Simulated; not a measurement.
Results of LDA (plane waves, PAW) for rock-salt YN.

Run with plane-wave cutoff 520 eV, 12×12×12 k mesh, Fermi–Dirac smearing 0.01 eV, scalar-relativistic PAW data made under PBE.

Computed at the level's own relaxed cell.

Question: Predict the smallest direct gap on the k points sampled, Γ–Γ gap, lattice constant a and pressure derivative B′ of the bulk modulus.

Answer: 
* **smallest direct gap on the k points sampled**: 0.37 eV
* **Γ–Γ gap**: 3.13 eV
* **lattice constant a**: 4.820 Å
* **pressure derivative B′ of the bulk modulus**: 4.2

Measured, for comparison: lattice constant a 4.877 Å (temperature not stated, no zero-point or thermal correction; as tabulated in Soto et al. (2007), arXiv:cond-mat/0703568). Computed (rounded) less measured: lattice constant a -1.2 %. A static lattice is as a rule a little smaller and stiffer than an uncorrected measurement, which narrows the difference in the lattice constant a and would widen misses of the other sign.

Spin–orbit coupling is not included; it can close the smallest gap of 0.02 eV.

Static lattice: no zero-point or thermal effects.

The result took about 21 core-seconds (a rough figure).
